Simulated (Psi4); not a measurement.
# C3H3NO (isoxazole): CAM-B3LYP/def2-SVP

Aim: the energy change on altering one bond length of C3H3NO (isoxazole) at CAM-B3LYP/def2-SVP, from 2 runs. 

Program for the calculation: Psi4 1.11.

**Measured values to compare with.**

NIST CCCBDB quotes, for the gas: dipole moment 2.9 D.

The runs below are set against these values where they give the same quantity.

### 1 The structure to begin with

The species is C3H3NO (8 atoms), meant as a singlet with charge 0. SMILES: `c1cnoc1`. The coordinates come from a PBE0-D4/def2-TZVP relaxation.

Bond lengths: C1–C2 1.416 Å, C2–N3 1.302 Å, N3–O4 1.373 Å, C1–C5 1.352 Å, O4–C5 1.333 Å, C1–H6 1.076 Å, C2–H7 1.080 Å, C5–H8 1.079 Å. Some angles: C1–C2–N3 112.0°, C2–C1–C5 102.7°, C2–N3–O4 105.7°, N3–O4–C5 109.2°, C1–C5–O4 110.4°, C1–C2–H7 129.0°, N3–C2–H7 119.0°, C2–C1–H6 128.9°, C5–C1–H6 128.4°, C1–C5–H8 133.5°.

### 2 A single-point energy at CAM-B3LYP/def2-SVP

Contents of calc.in:

```
memory 2200 MB

molecule mol {
  C     -0.448560     0.323920     0.550530
  C      0.930390     0.004240     0.565420
  N      1.319760    -0.531700    -0.555820
  O      0.201800    -0.582400    -1.350410
  C     -0.833500    -0.073710    -0.683040
  H     -1.046700     0.771910     1.325180
  H      1.652480     0.146850     1.356160
  H     -1.775670    -0.059120    -1.208020
  units angstrom
  symmetry c1
}

set basis def2-SVP
set puream true
set e_convergence 1e-09
set d_convergence 1e-08
set scf_type pk
set dft_radial_points 99
set dft_spherical_points 590

e, wfn = energy("cam-b3lyp", return_wfn=True)
oeprop(wfn, "QUADRUPOLE", "WIBERG_LOWDIN_INDICES", "MULLIKEN_CHARGES", title="CAM-B3LYP")
```

On the command line:

```
$ psi4 -n 1 calc.in calc.out
```

calc.out:

```text
[...]
  Running in c1 symmetry.
[...]
  Nuclear repulsion =  163.234937886491196
[...]
  Multiplicity = 1
[...]
  Nalpha       = 18
  Nbeta        = 18
[...]
    Number of basis functions: 85
[...]
   @RKS iter   1:  -245.60920283471114   -1.59558e-01   5.65730e-03 ADIIS/DIIS
[...]
   @RKS iter  13:  -245.73717463966494   -2.44427e-12   3.27348e-09 DIIS
[...]
    Orbital Energies [Eh]
    ---------------------
    Doubly Occupied:
       1A    -19.301036     2A    -14.447663     3A    -10.334435
       4A    -10.300699     5A    -10.275847     6A     -1.235610
       7A     -0.947999     8A     -0.879360     9A     -0.708018
      10A     -0.668457    11A     -0.625089    12A     -0.557093
      13A     -0.526882    14A     -0.493171    15A     -0.465836
      16A     -0.374220    17A     -0.372768    18A     -0.335368
[...]
  @RKS Final Energy:  -245.73717463966494
   => Energetics <=
    Nuclear Repulsion Energy =            163.2349378864911955
    One-Electron Energy =                -655.8744237889658280
    Two-Electron Energy =                 270.8288624745425182
    DFT Exchange-Correlation Energy =     -23.9265512117328178
    Empirical Dispersion Energy =           0.0000000000000000
    VV10 Nonlocal Energy =                  0.0000000000000000
    Total Energy =                       -245.7371746396649428
[...]
 Multipole Moments:
 ------------------------------------------------------------------------------------
     Multipole            Electronic (a.u.)      Nuclear  (a.u.)        Total (a.u.)
 ------------------------------------------------------------------------------------
 L = 1.  Multiply by 2.5417464519 to convert [e a0] to [Debye]
 Dipole X            :          0.9269301           -1.7646053           -0.8376751
 Dipole Y            :         -0.8763689            1.3282206            0.4518517
 Dipole Z            :         -1.6604085            2.3020241            0.6416155
 Magnitude           :                                                    1.1478415
 L = 2.  Multiply by 1.3450342976 to convert [e a0^2] to [Debye ang]
 Quadrupole XX       :       -121.8013825          101.7681547          -20.0332278
 Quadrupole XY       :         20.1752806          -19.8167182            0.3585624
[...]
  Mulliken Charges: (a.u.)
   Center  Symbol    Alpha    Beta     Spin     Total
       1     C     3.04049  3.04049  0.00000 -0.08099
       2     C     2.98835  2.98835  0.00000  0.02330
       3     N     3.50699  3.50699  0.00000 -0.01399
       4     O     4.08915  4.08915  0.00000 -0.17831
       5     C     2.91621  2.91621  0.00000  0.16758
       6     H     0.49073  0.49073  0.00000  0.01855
       7     H     0.48670  0.48670  0.00000  0.02660
       8     H     0.48137  0.48137  0.00000  0.03726
   Total alpha = 18.00000, Total beta = 18.00000, Total charge = -0.00000
[...]
```

Wall time 26 s (1 thread of AMD EPYC 7R43 (Zen 3), shared host); peak memory 1.3 GiB.

### 3 The distorted shape: energy and gradient at CAM-B3LYP/def2-SVP

Contents of calc.py:

```python
import psi4

psi4.set_memory('2200 MB')
psi4.set_num_threads(1)
psi4.core.set_output_file('c3h3no.out', False)

mol = psi4.geometry("""
0 1
C
C 1 1.415599
N 2 1.302313 1 112.0318
O 3 1.372508 2 105.67061 1 -0.0
C 4 1.332664 3 109.19404 2 -0.00106
H 1 1.076359 5 128.37659 4 179.9989
H 2 1.9445 3 118.99135 4 179.99824
H 5 1.078657 4 116.10387 3 179.99825
units angstrom
symmetry c1
""")

options = {'basis': 'def2-SVP', 'reference': 'rks', 'puream': True, 'e_convergence': 1e-09, 'd_convergence': 1e-08, 'scf_type': 'pk', 'dft_radial_points': 99, 'dft_spherical_points': 590}
psi4.set_options(options)

E, wfn = psi4.gradient("cam-b3lyp", molecule=mol, return_wfn=True)
psi4.oeprop(wfn, "WIBERG_LOWDIN_INDICES", "QUADRUPOLE", "LOWDIN_CHARGES", title="CAM-B3LYP")
print('gradient / Eh bohr^-1')
print(E.np.round(6))
print(f'energy = {wfn.energy():.10f} Eh')
```

On the command line:

```
$ python calc.py
```

c3h3no.out:

```text
[...]
  Running in c1 symmetry.
[...]
  Nuclear repulsion =  160.535865169722399
[...]
  Multiplicity = 1
[...]
  Nalpha       = 18
  Nbeta        = 18
[...]
    Number of basis functions: 85
[...]
   @RKS iter   1:  -245.40778717150076   -2.03817e-01   6.28684e-03 DIIS/ADIIS
[...]
   @RKS iter  13:  -245.59724513329829   -6.65068e-12   3.81778e-09 DIIS
[...]
    Orbital Energies [Eh]
    ---------------------
    Doubly Occupied:
       1A    -19.310417     2A    -14.455492     3A    -10.345906
       4A    -10.342341     5A    -10.286537     6A     -1.244376
       7A     -0.952226     8A     -0.887193     9A     -0.708593
      10A     -0.658532    11A     -0.611308    12A     -0.564405
      13A     -0.525751    14A     -0.477766    15A     -0.401900
      16A     -0.379006    17A     -0.367530    18A     -0.341911
[...]
  @RKS Final Energy:  -245.59724513329829
   => Energetics <=
    Nuclear Repulsion Energy =            160.5358651697223991
    One-Electron Energy =                -650.2619515015521756
    Two-Electron Energy =                 267.9184914532184507
    DFT Exchange-Correlation Energy =     -23.7896502546869684
    Empirical Dispersion Energy =           0.0000000000000000
    VV10 Nonlocal Energy =                  0.0000000000000000
    Total Energy =                       -245.5972451332982871
[...]
  -Total Gradient:
     Atom            X                  Y                   Z
    ------   -----------------  -----------------  -----------------
       1        0.000002796873    -0.011383383005     0.000432821134
       2        0.000002422555    -0.038426585627    -0.052821226593
       3       -0.000000262559    -0.014735069259    -0.006284330864
       4        0.000002695497    -0.002847375255    -0.003172012600
       5       -0.000006446170     0.001617281068    -0.003815402275
       6        0.000000310284    -0.005387313360     0.004281438595
       7       -0.000002961340     0.068079081770     0.055100334945
       8        0.000001445307     0.003081813960     0.006280059002
[...]
 Multipole Moments:
 ------------------------------------------------------------------------------------
     Multipole            Electronic (a.u.)      Nuclear  (a.u.)        Total (a.u.)
 ------------------------------------------------------------------------------------
 L = 1.  Multiply by 2.5417464519 to convert [e a0] to [Debye]
 Dipole X            :          0.0000195           -0.0000260           -0.0000065
 Dipole Y            :         -2.5039751            3.0919325            0.5879574
 Dipole Z            :          0.5004021           -1.5073890           -1.0069869
 Magnitude           :                                                    1.1660689
 L = 2.  Multiply by 1.3450342976 to convert [e a0^2] to [Debye ang]
 Quadrupole XX       :        -22.5963713            0.0000000          -22.5963712
 Quadrupole XY       :          0.0001721           -0.0002133           -0.0000413
[...]
```

On the terminal:

```text
gradient / Eh bohr^-1
[[ 3.0000e-06 -1.1383e-02  4.3300e-04]
 [ 2.0000e-06 -3.8427e-02 -5.2821e-02]
 [-0.0000e+00 -1.4735e-02 -6.2840e-03]
 [ 3.0000e-06 -2.8470e-03 -3.1720e-03]
 [-6.0000e-06  1.6170e-03 -3.8150e-03]
 [ 0.0000e+00 -5.3870e-03  4.2810e-03]
 [-3.0000e-06  6.8079e-02  5.5100e-02]
 [ 1.0000e-06  3.0820e-03  6.2800e-03]]
energy = -245.5972451333 Eh
```

It took 32 s on 1 thread of AMD EPYC 7R43 (Zen 3), shared host; peak memory 1.3 GiB.

### 4 Outcome

At CAM-B3LYP/def2-SVP:

| quantity | value |
| --- | --- |
| first shape: total energy | -245.73717 Eh |
| first shape: dipole moment | 2.92 D |
| first shape: HOMO energy | -9.13 eV |
| first shape: LUMO energy | 0.90 eV |
| first shape: HOMO–LUMO gap | 10.02 eV |
| distorted shape: total energy | -245.59725 Eh |
| distorted shape: dipole moment | 2.96 D |
| distorted shape: HOMO energy | -9.30 eV |
| distorted shape: LUMO energy | -1.40 eV |
| distorted shape: HOMO–LUMO gap | 7.91 eV |
| distorted shape: largest force on an atom | 4.504 eV/Å |
| energy change with the C2–H7 bond stretched from 1.080 to 1.944 Å | 3.808 eV |

**Reading.** With the C2–H7 bond stretched from 1.080 to 1.944 Å the energy rises by 3.81 eV (88 kcal/mol). The first shape isn't relaxed at this level, so the change isn't measured from a minimum. A restricted reference can't describe the breaking bond well at this length. The measured dipole moment is 2.90 D (NIST CCCBDB); the computed value is 0.02 D (0.6 %) too high.
